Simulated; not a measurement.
# CH₂Al (quartet): inputs that go wrong at scale of all distances = 1.715

3 inputs are run for CH₂Al (quartet) as typed; the log has to tell whether the result can be used and what must change.

The runs use an electronic-structure code, Gaussian basis; the settings change from run to run.

13 further runs of the same task are left out: 10 that didn't finish, 3 set aside as unsound or not needed.

### 1 The system

The geometry derives from a PBE0/def2-TZVP stationary point (not a proven minimum). All distances are scaled together.

4 atoms, charge 0, spin multiplicity 4.

Atoms are counted from 1 here; the program's logs count them from 0.

No contacts short enough for the rule that draws bonds.

### 2 Attempt 1

in.yaml

```yaml
crystal:
  periodic: [false, false, false]
  atoms:
    - {symbol: Al, position_ang: [0.000000, 0.000000, 1.191990]}
    - {symbol: C, position_ang: [0.000000, 0.000000, -2.148490]}
    - {symbol: H, position_ang: [0.000000, 1.571460, -3.153394]}
    - {symbol: H, position_ang: [0.000000, -1.571461, -3.153394]}
basis:
  gaussian: {orbitals: 6-31G, fitting: {mean_field: def2-universal-jkfit}}
magnetization: {spin_polarized: false, initial_magnetization: 3}
correlation: {method: fic_mrcisd_q, electrons: valence, active_space: {window: {electrons: 6, orbitals: 5}}}
```

Launch:

```
dft run in.yaml --threads 1 --pin off --events-out ev --progress --plain --max-ram 2393MiB
```

The log of the run:

```text
Functional definition: HF
  name "HF"
  cite "Fock, Z. Phys. 61, 126 (1930) doi:10.1007/BF01340294"
  parent pbe
  exchange = exact_x
  correlation = 0
239 factors; integrals over basis functions are off by at most 1.4e-1 eV
mean field evaluation 1: about -7631.7065 eV, gradient 5.9e0 eV
mean field evaluation 2: about -7632.2713 eV, gradient 4.5e0 eV
mean field evaluation 4: about -7632.6844 eV, gradient 1.6e0 eV
mean field evaluation 8: about -7632.8352 eV, gradient 1.3e-2 eV
mean field evaluation 16: about -7633.0722 eV, gradient 1.9e-1 eV
mean field evaluation 32: about -7632.8941 eV, gradient 7.2e-2 eV
mean field evaluation 64: about -7631.1731 eV, gradient 1.1e-1 eV
mean field evaluation 96: about -7632.0101 eV, gradient 1.6e-1 eV
mean field evaluation 128: about -7633.0786 eV, gradient 2.1e-2 eV
mean field evaluation 160: about -7632.8758 eV, gradient 1.2e0 eV
mean field -7633.07859446 eV, -280.5104644598 hartree, gradient 2.5e-6 eV, S^2 3.750000; 27 other end points of the search recorded, 0 dependent functions left out
mean field evaluation 192: about -7632.9218 eV, gradient 4.2e-6 eV
reference -7632.92180774 eV, -280.5047026541 hartree; 12, 9 occupied and 14, 17 virtual orbitals, 239 factors
Error: 6 electrons in 5 orbitals form no window around the highest filled level of the reference
```

Wall time 1 s (1 thread of Intel Xeon 6975P-C, shared host).

What is wrong: The run stopped with an error. The active window can't be built from these electrons and orbitals. Fix: choose counts that fit the spin, the electrons and the basis.

### 3 Attempt 2

in.yaml

```yaml
crystal:
  periodic: [false, false, false]
  atoms:
    - {symbol: Al, position_ang: [0.000000, 0.000000, 1.191990]}
    - {symbol: C, position_ang: [0.000000, 0.000000, -2.148490]}
    - {symbol: H, position_ang: [0.000000, 1.571460, -3.153394]}
    - {symbol: H, position_ang: [0.000000, -1.571461, -3.153394]}
basis:
  gaussian: {orbitals: 6-31G}
magnetization: {spin_polarized: false, initial_magnetization: 4}
correlation: {active_space: {window: {electrons: 7, orbitals: 6}}}
```

Same command.

The log of the run:

```text
Error: a molecule whose nuclei and cores have a total charge of 21 cannot have a net charge of 0 together with 4 unpaired electrons
```

Run time: 0.03 s. Hardware: 1 thread of Intel Xeon 6975P-C, shared host.

What is wrong: The run was refused. The number of unpaired electrons doesn't fit the electron count. Cure: make charge and initial_magnetization agree.

### 4 Attempt 3

in.yaml

```yaml
crystal:
  periodic: [false, false, false]
  atoms:
    - {symbol: Al, position_ang: [0.000000, 0.000000, 1.191990]}
    - {symbol: C, position_ang: [0.000000, 0.000000, -2.148490]}
    - {symbol: H, position_ang: [0.000000, 1.571460, -3.153394]}
    - {symbol: H, position_ang: [0.000000, -1.571461, -3.153394]}
basis:
  gaussian: {orbitals: 6-31G}
magnetization: {spin_polarized: false, initial_magnetization: 3}
correlation: {method: sc_nevpt2, electrons: outside_noble_gas}
scf: {lower_state_search: light}
```

Same command.

The log of the run:

```text
Error: this correlation method needs an active space: name one as the reference
```

Run time: 0.03 s. Hardware: 1 thread of Intel Xeon 6975P-C, shared host.

What is wrong: The run was refused. This method needs an active space and has none. Fix: add an active_space block.

### 5 How the runs ended

```
attempt                level                ended                                                               cause    time
      1  MRCISD+Q(6,5)/6-31G  stopped by an error  the active window can't be built from these electrons and orbitals     1 s
      2    CASSCF(7,6)/6-31G              refused     the number of unpaired electrons doesn't fit the electron count  0.03 s
      3    'sc_nevpt2'/6-31G              refused                      this method needs an active space and has none  0.03 s
```

1 stopped by an error, 2 refused.
